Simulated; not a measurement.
AlNi (CsCl type): measured values beside static-lattice DFT from the program (plane waves, PAW), each functional on its own relaxed cell.

Basis and source of the measured values:
- a, V: static lattice; 0 K; as given in H. Levämäki, M. P. J. Punkkinen, K. Kokko et al., Physical Review B (2014), arXiv:1402.3671
- B₀: room temperature; as given in arXiv:1910.09660
- ΔH_f: room temperature; 298 K; as given in Amanda Wang, Ryan Kingsbury, Matthew McDermott et al., Scientific Reports (2021), doi:10.1038/s41598-021-94550-5

```tsv
quantity	measured	LDA	PBE	PBEsol	r²SCAN
a (Å)	___	2.832	2.893	2.862	2.864
V (Å³/atom)	___	11.36	12.10	11.72	11.74
B₀ (GPa)	___	186	159	173	177
ΔH_f (eV/atom)	___	-0.71	-0.65	-0.67	-0.68
```

### Question
Fill in the missing entries.

### Answer

- a (Å), measured: 2.882
- V (Å³/atom), measured: 11.97
- B₀ (GPa), measured: 156
- ΔH_f (eV/atom), measured: -0.64

Errors where the measurement is reduced to the static lattice: a: LDA -1.7 %, PBE 0.4 %, PBEsol -0.7 %, r²SCAN -0.6 %; V: LDA -5.1 %, PBE 1.1 %, PBEsol -2.1 %, r²SCAN -1.9 %.

Where the basis is not the static lattice, differences also hold thermal and zero-point effects, which the calculations leave out.

Began spin-polarised and lost the moments: AlNi, CsCl type with r²SCAN. All cells were relaxed under the symmetry of their starts (and spin orders); stability against distortions was not tested throughout. Rows with no word on spin ran without spin polarisation.

Potentials: the earlier of the program's two PAW sets. The files were generated under PBE; for other functionals the program regenerates the frozen cores, and for LDA and PBEsol the local potential too.

The program is a plane-wave DFT code.

Formation energies count from the lowest solids of the elements computed at the same level, not from gases.
